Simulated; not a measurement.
# Si₂P (quartet): PBE, BLYP, r2SCAN, B97M-V, PBE0, B3LYP over vertical spin and charge gaps, def2-QZVPP

How well do these functionals follow the top wave-function level for Si₂P (quartet) over vertical spin and charge gaps?

Program: an electronic-structure code, Gaussian basis. Level of theory: def2-QZVPP, all electrons in the functionals. These are calculated values, not measurements.

To be run: PBE, BLYP, r2SCAN, B97M-V, PBE0, B3LYP, at charge 0, quartet; charge 0, doublet; charge 0, sextet; charge 1, triplet; charge 1, quintet.

## 1. The system

The geometry is a PBE0/def2-TZVP stationary point (not a proven minimum).

3 atoms, charge 0, spin multiplicity 4.

Atoms are counted from 1 here; the program's logs count them from 0.

Bond lengths: Si1–P2 2.159 Å, P2–Si3 2.159 Å. Angles: Si1–P2–Si3 180.0°.

No dispersion term is added; B97M-V holds VV10 nonlocal correlation. B3LYP takes the VWN-RPA correlation.

The geometry shown and the zero of energy belong to the point charge 0, quartet. The yardstick, UCCSD(T), and other wave-function levels (R restricted, U unrestricted, valence and pair active spaces) come from earlier runs.

## 2. PBE, charge 0, quartet

Input file in.yaml:

```yaml
crystal:
  periodic: [false, false, false]
  atoms:
    - {symbol: Si, position_ang: [0.000000, 0.000000, 2.159500]}
    - {symbol: P, position_ang: [0.000000, 0.000000, 0.000000]}
    - {symbol: Si, position_ang: [0.000000, 0.000000, -2.159500]}
basis:
  gaussian: {orbitals: "def2-QZVPP.json"}
magnetization: {spin_polarized: true, initial_magnetization: 3}
hamiltonian: {xc: {name: PBE}}
output: {orbitals: {seedname: orbitals}}
```

Started as:

```bash
dft run in.yaml --threads 1 --pin off --events-out ev --progress --plain --max-ram 2393MiB
```

Standard output (excerpt; [...] marks lines left out):

```text
Functional definition: PBE
  name "PBE"
  cite "Perdew, Burke & Ernzerhof, Phys. Rev. Lett. 77, 3865 (1996) doi:10.1103/PhysRevLett.77.3865"
  parent pbe
[...]
1048 factors; their error is unknown
[...]
mean field -25028.90857264 eV, -919.7954248408 hartree, gradient 6.3e-6 eV, S^2 3.772293; 16 other end points of the search recorded, 0 dependent functions left out
reference -25028.90861198 eV, -919.7954262866 hartree; 23, 20 occupied and 187, 190 virtual orbitals, 1048 factors
Total energy: -25028.90861198 eV, -919.7954262866 hartree
```

Wall time 44 s (1 thread of Intel Xeon 6975P-C, shared host); peak memory 0.65 GiB.

From the report: ⟨S²⟩ of the determinant 3.772 (pure quartet: 3.75).

## 3. PBE, charge 0, doublet

in.yaml: that of step 2 with these lines changed.

```diff
@@ -8,3 +8,3 @@
   gaussian: {orbitals: "def2-QZVPP.json"}
-magnetization: {spin_polarized: true, initial_magnetization: 3}
+magnetization: {spin_polarized: true, initial_magnetization: 1}
 hamiltonian: {xc: {name: PBE}}
```

Launched as before.

Standard output (excerpt; [...] marks lines left out):

```text
Functional definition: PBE
  name "PBE"
  cite "Perdew, Burke & Ernzerhof, Phys. Rev. Lett. 77, 3865 (1996) doi:10.1103/PhysRevLett.77.3865"
  parent pbe
[...]
1048 factors; their error is unknown
[...]
mean field -25030.52894336 eV, -919.8549723665 hartree, gradient 3.4e-5 eV, S^2 0.772550; 8 other end points of the search recorded, 0 dependent functions left out
reference -25030.52897987 eV, -919.8549737085 hartree; 22, 21 occupied and 188, 189 virtual orbitals, 1048 factors
Total energy: -25030.52897987 eV, -919.8549737085 hartree
```

Run time: 18 s. Hardware: 1 thread of Intel Xeon 6975P-C, shared host; peak memory 0.59 GiB.

From the report: ⟨S²⟩ of the determinant 0.773 (pure doublet: 0.75).

From charge 0, quartet: -1.620 eV.

## 4. PBE, charge 0, sextet

in.yaml: that of step 3 with these lines changed.

```diff
@@ -8,3 +8,3 @@
   gaussian: {orbitals: "def2-QZVPP.json"}
-magnetization: {spin_polarized: true, initial_magnetization: 1}
+magnetization: {spin_polarized: true, initial_magnetization: 5}
 hamiltonian: {xc: {name: PBE}}
```

The command is unchanged.

Standard output (excerpt; [...] marks lines left out):

```text
Functional definition: PBE
  name "PBE"
  cite "Perdew, Burke & Ernzerhof, Phys. Rev. Lett. 77, 3865 (1996) doi:10.1103/PhysRevLett.77.3865"
  parent pbe
[...]
1048 factors; their error is unknown
[...]
mean field -25025.89688361 eV, -919.6847473106 hartree, gradient 3.3e-6 eV, S^2 8.770301; 14 other end points of the search recorded, 0 dependent functions left out
reference -25025.89692363 eV, -919.6847487813 hartree; 24, 19 occupied and 186, 191 virtual orbitals, 1048 factors
Total energy: -25025.89692363 eV, -919.6847487813 hartree
```

It took 33 s on 1 thread of Intel Xeon 6975P-C, shared host; peak memory 0.65 GiB.

From the report: ⟨S²⟩ of the determinant 8.770 (pure sextet: 8.75).

From charge 0, quartet: +3.012 eV.

## 5. PBE, charge 1, triplet

in.yaml: that of step 4 with these lines changed.

```diff
@@ -8,3 +8,4 @@
   gaussian: {orbitals: "def2-QZVPP.json"}
-magnetization: {spin_polarized: true, initial_magnetization: 5}
+total_charge: 1
+magnetization: {spin_polarized: true, initial_magnetization: 2}
 hamiltonian: {xc: {name: PBE}}
```

Launched as before.

Standard output (excerpt; [...] marks lines left out):

```text
Functional definition: PBE
  name "PBE"
  cite "Perdew, Burke & Ernzerhof, Phys. Rev. Lett. 77, 3865 (1996) doi:10.1103/PhysRevLett.77.3865"
  parent pbe
[...]
1048 factors; their error is unknown
[...]
mean field -25021.78082863 eV, -919.5334850799 hartree, gradient 1.6e-5 eV, S^2 2.010798; 10 other end points of the search recorded, 0 dependent functions left out
reference -25021.78087204 eV, -919.5334866752 hartree; 22, 20 occupied and 188, 190 virtual orbitals, 1048 factors
Total energy: -25021.78087204 eV, -919.5334866752 hartree
```

Run time: 23 s. Hardware: 1 thread of Intel Xeon 6975P-C, shared host; peak memory 0.63 GiB.

From the report: ⟨S²⟩ of the determinant 2.011 (pure triplet: 2.00).

From charge 0, quartet: +7.128 eV.

## 6. PBE, charge 1, quintet

in.yaml: that of step 5 with these lines changed.

```diff
@@ -9,3 +9,3 @@
 total_charge: 1
-magnetization: {spin_polarized: true, initial_magnetization: 2}
+magnetization: {spin_polarized: true, initial_magnetization: 4}
 hamiltonian: {xc: {name: PBE}}
```

The command is unchanged.

Standard output (excerpt; [...] marks lines left out):

```text
Functional definition: PBE
  name "PBE"
  cite "Perdew, Burke & Ernzerhof, Phys. Rev. Lett. 77, 3865 (1996) doi:10.1103/PhysRevLett.77.3865"
  parent pbe
[...]
1048 factors; their error is unknown
[...]
mean field -25019.93927983 eV, -919.4658094096 hartree, gradient 1.9e-6 eV, S^2 6.018821; 14 other end points of the search recorded, 0 dependent functions left out
reference -25019.93932798 eV, -919.4658111792 hartree; 23, 19 occupied and 187, 191 virtual orbitals, 1048 factors
Total energy: -25019.93932798 eV, -919.4658111792 hartree
```

It took 31 s on 1 thread of Intel Xeon 6975P-C, shared host; peak memory 0.63 GiB.

From the report: ⟨S²⟩ of the determinant 6.019 (pure quintet: 6.00).

From charge 0, quartet: +8.969 eV.

## 7. BLYP, charge 0, quartet

in.yaml: that of step 6 with these lines changed.

```diff
@@ -8,5 +8,3 @@
   gaussian: {orbitals: "def2-QZVPP.json"}
-total_charge: 1
-magnetization: {spin_polarized: true, initial_magnetization: 4}
-hamiltonian: {xc: {name: PBE}}
-output: {orbitals: {seedname: orbitals}}
+magnetization: {spin_polarized: true, initial_magnetization: 3}
+hamiltonian: {xc: {name: BLYP}}
```

Same command.

Standard output (excerpt; [...] marks lines left out):

```text
Functional definition: BLYP
  name "BLYP"
  cite "Becke, Phys. Rev. A 38, 3098 (1988) doi:10.1103/PhysRevA.38.3098"
  cite "Lee, Yang & Parr, Phys. Rev. B 37, 785 (1988) doi:10.1103/PhysRevB.37.785"
[...]
1048 factors; their error is unknown
[...]
mean field -25041.36554921 eV, -920.2532102862 hartree, gradient 3.5e-6 eV, S^2 3.765058; 10 other end points of the search recorded, 0 dependent functions left out
reference -25041.36582629 eV, -920.2532204690 hartree; 23, 20 occupied and 187, 190 virtual orbitals, 1048 factors
Total energy: -25041.36582629 eV, -920.2532204690 hartree
```

Wall time 30 s (1 thread of Intel Xeon 6975P-C, shared host); peak memory 0.63 GiB.

From the report: ⟨S²⟩ of the determinant 3.765 (pure quartet: 3.75).

## 8. BLYP, charge 0, doublet

in.yaml: that of step 7 with these lines changed.

```diff
@@ -8,3 +8,3 @@
   gaussian: {orbitals: "def2-QZVPP.json"}
-magnetization: {spin_polarized: true, initial_magnetization: 3}
+magnetization: {spin_polarized: true, initial_magnetization: 1}
 hamiltonian: {xc: {name: BLYP}}
```

The command is unchanged.

Standard output (excerpt; [...] marks lines left out):

```text
Functional definition: BLYP
  name "BLYP"
  cite "Becke, Phys. Rev. A 38, 3098 (1988) doi:10.1103/PhysRevA.38.3098"
  cite "Lee, Yang & Parr, Phys. Rev. B 37, 785 (1988) doi:10.1103/PhysRevB.37.785"
[...]
1048 factors; their error is unknown
[...]
mean field -25043.10407421 eV, -920.3170999016 hartree, gradient 3.2e-5 eV, S^2 0.766089; 10 other end points of the search recorded, 0 dependent functions left out
reference -25043.10434865 eV, -920.3171099871 hartree; 22, 21 occupied and 188, 189 virtual orbitals, 1048 factors
Total energy: -25043.10434865 eV, -920.3171099871 hartree
```

Run time: 20 s. Hardware: 1 thread of Intel Xeon 6975P-C, shared host; peak memory 0.59 GiB.

From the report: ⟨S²⟩ of the determinant 0.766 (pure doublet: 0.75).

From charge 0, quartet: -1.739 eV.

## 9. BLYP, charge 0, sextet

in.yaml: that of step 8 with these lines changed.

```diff
@@ -8,3 +8,3 @@
   gaussian: {orbitals: "def2-QZVPP.json"}
-magnetization: {spin_polarized: true, initial_magnetization: 1}
+magnetization: {spin_polarized: true, initial_magnetization: 5}
 hamiltonian: {xc: {name: BLYP}}
```

Same command.

Standard output (excerpt; [...] marks lines left out):

```text
Functional definition: BLYP
  name "BLYP"
  cite "Becke, Phys. Rev. A 38, 3098 (1988) doi:10.1103/PhysRevA.38.3098"
  cite "Lee, Yang & Parr, Phys. Rev. B 37, 785 (1988) doi:10.1103/PhysRevB.37.785"
[...]
1048 factors; their error is unknown
[...]
mean field -25038.17668356 eV, -920.1360216351 hartree, gradient 8.5e-7 eV, S^2 8.762854; 13 other end points of the search recorded, 0 dependent functions left out
reference -25038.17695451 eV, -920.1360315925 hartree; 24, 19 occupied and 186, 191 virtual orbitals, 1048 factors
Total energy: -25038.17695451 eV, -920.1360315925 hartree
```

Run time: 28 s. Hardware: 1 thread of Intel Xeon 6975P-C, shared host; peak memory 0.6 GiB.

From the report: ⟨S²⟩ of the determinant 8.763 (pure sextet: 8.75).

From charge 0, quartet: +3.189 eV.

## 10. BLYP, charge 1, triplet

in.yaml: that of step 9 with these lines changed.

```diff
@@ -8,3 +8,4 @@
   gaussian: {orbitals: "def2-QZVPP.json"}
-magnetization: {spin_polarized: true, initial_magnetization: 5}
+total_charge: 1
+magnetization: {spin_polarized: true, initial_magnetization: 2}
 hamiltonian: {xc: {name: BLYP}}
```

Launched as before.

Standard output (excerpt; [...] marks lines left out):

```text
Functional definition: BLYP
  name "BLYP"
  cite "Becke, Phys. Rev. A 38, 3098 (1988) doi:10.1103/PhysRevA.38.3098"
  cite "Lee, Yang & Parr, Phys. Rev. B 37, 785 (1988) doi:10.1103/PhysRevB.37.785"
[...]
1048 factors; their error is unknown
[...]
mean field -25034.52976586 eV, -920.0019998817 hartree, gradient 7.7e-6 eV, S^2 2.007700; 11 other end points of the search recorded, 0 dependent functions left out
reference -25034.53006401 eV, -920.0020108386 hartree; 22, 20 occupied and 188, 190 virtual orbitals, 1048 factors
Total energy: -25034.53006401 eV, -920.0020108386 hartree
```

Wall time 26 s (1 thread of Intel Xeon 6975P-C, shared host); peak memory 0.63 GiB.

From the report: ⟨S²⟩ of the determinant 2.008 (pure triplet: 2.00).

From charge 0, quartet: +6.836 eV.

## 11. BLYP, charge 1, quintet

in.yaml: that of step 10 with these lines changed.

```diff
@@ -9,3 +9,3 @@
 total_charge: 1
-magnetization: {spin_polarized: true, initial_magnetization: 2}
+magnetization: {spin_polarized: true, initial_magnetization: 4}
 hamiltonian: {xc: {name: BLYP}}
```

The command is unchanged.

Standard output (excerpt; [...] marks lines left out):

```text
Functional definition: BLYP
  name "BLYP"
  cite "Becke, Phys. Rev. A 38, 3098 (1988) doi:10.1103/PhysRevA.38.3098"
  cite "Lee, Yang & Parr, Phys. Rev. B 37, 785 (1988) doi:10.1103/PhysRevB.37.785"
[...]
1048 factors; their error is unknown
[...]
mean field -25032.51683965 eV, -919.9280262080 hartree, gradient 9.1e-6 eV, S^2 6.010787; 15 other end points of the search recorded, 0 dependent functions left out
reference -25032.51714288 eV, -919.9280373514 hartree; 23, 19 occupied and 187, 191 virtual orbitals, 1048 factors
Total energy: -25032.51714288 eV, -919.9280373514 hartree
```

Run time: 40 s. Hardware: 1 thread of Intel Xeon 6975P-C, shared host; peak memory 0.63 GiB.

From the report: ⟨S²⟩ of the determinant 6.011 (pure quintet: 6.00).

From charge 0, quartet: +8.849 eV.

## 12. r2SCAN, charge 0, quartet

in.yaml: that of step 11 with these lines changed.

```diff
@@ -8,4 +8,3 @@
   gaussian: {orbitals: "def2-QZVPP.json"}
-total_charge: 1
-magnetization: {spin_polarized: true, initial_magnetization: 4}
-hamiltonian: {xc: {name: BLYP}}
+magnetization: {spin_polarized: true, initial_magnetization: 3}
+hamiltonian: {xc: {name: r2SCAN}}
```

Same command.

Standard output (excerpt; [...] marks lines left out):

```text
Functional definition: r2SCAN
  name "r2SCAN"
  cite "Furness, Kaplan, Ning, Perdew & Sun, J. Phys. Chem. Lett. 11, 8208 (2020) doi:10.1021/acs.jpclett.0c02405"
  cite "Furness, Kaplan, Ning, Perdew & Sun, J. Phys. Chem. Lett. 11, 9248 (2020) doi:10.1021/acs.jpclett.0c03077"
  parent r2scan
[...]
1048 factors; their error is unknown
[...]
mean field -25038.71855671 eV, -920.1559351061 hartree, gradient 2.1e-6 eV, S^2 3.803743; 16 other end points of the search recorded, 0 dependent functions left out
reference -25038.71857529 eV, -920.1559357888 hartree; 23, 20 occupied and 187, 190 virtual orbitals, 1048 factors
Total energy: -25038.71857529 eV, -920.1559357888 hartree
```

Run time: 91 s. Hardware: 1 thread of Intel Xeon 6975P-C, shared host; peak memory 0.71 GiB.

From the report: ⟨S²⟩ of the determinant 3.804 (pure quartet: 3.75).

## 13. r2SCAN, charge 0, doublet

in.yaml: that of step 12 with these lines changed.

```diff
@@ -8,3 +8,3 @@
   gaussian: {orbitals: "def2-QZVPP.json"}
-magnetization: {spin_polarized: true, initial_magnetization: 3}
+magnetization: {spin_polarized: true, initial_magnetization: 1}
 hamiltonian: {xc: {name: r2SCAN}}
```

The command is unchanged.

Standard output (excerpt; [...] marks lines left out):

```text
Functional definition: r2SCAN
  name "r2SCAN"
  cite "Furness, Kaplan, Ning, Perdew & Sun, J. Phys. Chem. Lett. 11, 8208 (2020) doi:10.1021/acs.jpclett.0c02405"
  cite "Furness, Kaplan, Ning, Perdew & Sun, J. Phys. Chem. Lett. 11, 9248 (2020) doi:10.1021/acs.jpclett.0c03077"
  parent r2scan
[...]
1048 factors; their error is unknown
[...]
mean field -25040.21176197 eV, -920.2108093873 hartree, gradient 1.4e-5 eV, S^2 0.806105; 9 other end points of the search recorded, 0 dependent functions left out
reference -25040.21177997 eV, -920.2108100486 hartree; 22, 21 occupied and 188, 189 virtual orbitals, 1048 factors
Total energy: -25040.21177997 eV, -920.2108100486 hartree
```

Run time: 39 s. Hardware: 1 thread of Intel Xeon 6975P-C, shared host; peak memory 0.68 GiB.

From the report: ⟨S²⟩ of the determinant 0.806 (pure doublet: 0.75).

From charge 0, quartet: -1.493 eV.

## 14. r2SCAN, charge 0, sextet

in.yaml: that of step 13 with these lines changed.

```diff
@@ -8,3 +8,3 @@
   gaussian: {orbitals: "def2-QZVPP.json"}
-magnetization: {spin_polarized: true, initial_magnetization: 1}
+magnetization: {spin_polarized: true, initial_magnetization: 5}
 hamiltonian: {xc: {name: r2SCAN}}
```

Launched as before.

Standard output (excerpt; [...] marks lines left out):

```text
Functional definition: r2SCAN
  name "r2SCAN"
  cite "Furness, Kaplan, Ning, Perdew & Sun, J. Phys. Chem. Lett. 11, 8208 (2020) doi:10.1021/acs.jpclett.0c02405"
  cite "Furness, Kaplan, Ning, Perdew & Sun, J. Phys. Chem. Lett. 11, 9248 (2020) doi:10.1021/acs.jpclett.0c03077"
  parent r2scan
[...]
1048 factors; their error is unknown
[...]
mean field -25035.78562179 eV, -920.0481517357 hartree, gradient 3.4e-5 eV, S^2 8.794296; 13 other end points of the search recorded, 0 dependent functions left out
reference -25035.78564070 eV, -920.0481524308 hartree; 24, 19 occupied and 186, 191 virtual orbitals, 1048 factors
Total energy: -25035.78564070 eV, -920.0481524308 hartree
```

Run time: 60 s. Hardware: 1 thread of Intel Xeon 6975P-C, shared host; peak memory 0.68 GiB.

From the report: ⟨S²⟩ of the determinant 8.794 (pure sextet: 8.75).

From charge 0, quartet: +2.933 eV.

## 15. r2SCAN, charge 1, triplet

in.yaml: that of step 14 with these lines changed.

```diff
@@ -8,3 +8,4 @@
   gaussian: {orbitals: "def2-QZVPP.json"}
-magnetization: {spin_polarized: true, initial_magnetization: 5}
+total_charge: 1
+magnetization: {spin_polarized: true, initial_magnetization: 2}
 hamiltonian: {xc: {name: r2SCAN}}
```

Launched as before.

Standard output (excerpt; [...] marks lines left out):

```text
Functional definition: r2SCAN
  name "r2SCAN"
  cite "Furness, Kaplan, Ning, Perdew & Sun, J. Phys. Chem. Lett. 11, 8208 (2020) doi:10.1021/acs.jpclett.0c02405"
  cite "Furness, Kaplan, Ning, Perdew & Sun, J. Phys. Chem. Lett. 11, 9248 (2020) doi:10.1021/acs.jpclett.0c03077"
  parent r2scan
[...]
1048 factors; their error is unknown
[...]
mean field -25031.47339544 eV, -919.8896803405 hartree, gradient 2.3e-5 eV, S^2 2.022233; 13 other end points of the search recorded, 0 dependent functions left out
reference -25031.47341419 eV, -919.8896810295 hartree; 22, 20 occupied and 188, 190 virtual orbitals, 1048 factors
Total energy: -25031.47341419 eV, -919.8896810295 hartree
```

Wall time 59 s (1 thread of Intel Xeon 6975P-C, shared host); peak memory 0.68 GiB.

From the report: ⟨S²⟩ of the determinant 2.022 (pure triplet: 2.00).

From charge 0, quartet: +7.245 eV.

## 16. r2SCAN, charge 1, quintet

in.yaml: that of step 15 with these lines changed.

```diff
@@ -9,3 +9,3 @@
 total_charge: 1
-magnetization: {spin_polarized: true, initial_magnetization: 2}
+magnetization: {spin_polarized: true, initial_magnetization: 4}
 hamiltonian: {xc: {name: r2SCAN}}
```

The command is unchanged.

Standard output (excerpt; [...] marks lines left out):

```text
Functional definition: r2SCAN
  name "r2SCAN"
  cite "Furness, Kaplan, Ning, Perdew & Sun, J. Phys. Chem. Lett. 11, 8208 (2020) doi:10.1021/acs.jpclett.0c02405"
  cite "Furness, Kaplan, Ning, Perdew & Sun, J. Phys. Chem. Lett. 11, 9248 (2020) doi:10.1021/acs.jpclett.0c03077"
  parent r2scan
[...]
1048 factors; their error is unknown
[...]
mean field -25029.66014307 eV, -919.8230445448 hartree, gradient 9.5e-7 eV, S^2 6.041987; 8 other end points of the search recorded, 0 dependent functions left out
reference -25029.66016353 eV, -919.8230452969 hartree; 23, 19 occupied and 187, 191 virtual orbitals, 1048 factors
Total energy: -25029.66016353 eV, -919.8230452969 hartree
```

Wall time 65 s (1 thread of Intel Xeon 6975P-C, shared host); peak memory 0.69 GiB.

From the report: ⟨S²⟩ of the determinant 6.042 (pure quintet: 6.00).

From charge 0, quartet: +9.058 eV.

## 17. B97M-V, charge 0, quartet

in.yaml: that of step 16 with these lines changed.

```diff
@@ -8,4 +8,3 @@
   gaussian: {orbitals: "def2-QZVPP.json"}
-total_charge: 1
-magnetization: {spin_polarized: true, initial_magnetization: 4}
-hamiltonian: {xc: {name: r2SCAN}}
+magnetization: {spin_polarized: true, initial_magnetization: 3}
+hamiltonian: {xc: {name: B97M-V}}
```

Launched as before.

Standard output (excerpt; [...] marks lines left out):

```text
Functional definition: B97M-V
  name "B97M-V"
  cite "Mardirossian & Head-Gordon, J. Chem. Phys. 142, 074111 (2015) doi:10.1063/1.4907719"
  cite "Becke, J. Chem. Phys. 107, 8554 (1997) doi:10.1063/1.475007"
  cite "Vydrov & Van Voorhis, J. Chem. Phys. 133, 244103 (2010) doi:10.1063/1.3521275"
  # Of w^i u^j: cxij and so on, Table III.
[...]
  gx(w, u) = cx00 + cx01*u + cx02*u^2 + (cx10 + cx11*u)*w
[...]
  gos(w, u) = cos00 + cos01*u + cos03*u^3 + cos10*w + cos32*w^3*u^2
[...]
      + integral(e_c_pw_mod_opposite_spin*gos(b97_w_opposite, b97_u_opposite)) + vv10(b, c)
1048 factors; their error is unknown
[...]
mean field -25034.41968228 eV, -919.9979543847 hartree, gradient 6.7e-6 eV, S^2 3.781205; 9 other end points of the search recorded, 0 dependent functions left out
reference -25034.41973812 eV, -919.9979564368 hartree; 23, 20 occupied and 187, 190 virtual orbitals, 1048 factors
Total energy: -25034.41973812 eV, -919.9979564368 hartree
```

Wall time 71 s (1 thread of Intel Xeon 6975P-C, shared host); peak memory 0.77 GiB.

From the report: ⟨S²⟩ of the determinant 3.781 (pure quartet: 3.75).

## 18. B97M-V, charge 0, doublet

in.yaml: that of step 17 with these lines changed.

```diff
@@ -8,3 +8,3 @@
   gaussian: {orbitals: "def2-QZVPP.json"}
-magnetization: {spin_polarized: true, initial_magnetization: 3}
+magnetization: {spin_polarized: true, initial_magnetization: 1}
 hamiltonian: {xc: {name: B97M-V}}
```

Launched as before.

Standard output (excerpt; [...] marks lines left out):

```text
Functional definition: B97M-V
  name "B97M-V"
  cite "Mardirossian & Head-Gordon, J. Chem. Phys. 142, 074111 (2015) doi:10.1063/1.4907719"
  cite "Becke, J. Chem. Phys. 107, 8554 (1997) doi:10.1063/1.475007"
  cite "Vydrov & Van Voorhis, J. Chem. Phys. 133, 244103 (2010) doi:10.1063/1.3521275"
  # Of w^i u^j: cxij and so on, Table III.
[...]
  gx(w, u) = cx00 + cx01*u + cx02*u^2 + (cx10 + cx11*u)*w
[...]
  gos(w, u) = cos00 + cos01*u + cos03*u^3 + cos10*w + cos32*w^3*u^2
[...]
      + integral(e_c_pw_mod_opposite_spin*gos(b97_w_opposite, b97_u_opposite)) + vv10(b, c)
1048 factors; their error is unknown
[...]
mean field -25035.98196399 eV, -920.0553671785 hartree, gradient 1.0e-5 eV, S^2 0.781709; 8 other end points of the search recorded, 0 dependent functions left out
reference -25035.98201718 eV, -920.0553691334 hartree; 22, 21 occupied and 188, 189 virtual orbitals, 1048 factors
Total energy: -25035.98201718 eV, -920.0553691334 hartree
```

Wall time 51 s (1 thread of Intel Xeon 6975P-C, shared host); peak memory 0.73 GiB.

From the report: ⟨S²⟩ of the determinant 0.782 (pure doublet: 0.75).

From charge 0, quartet: -1.562 eV.

[end of part 1 of 2]
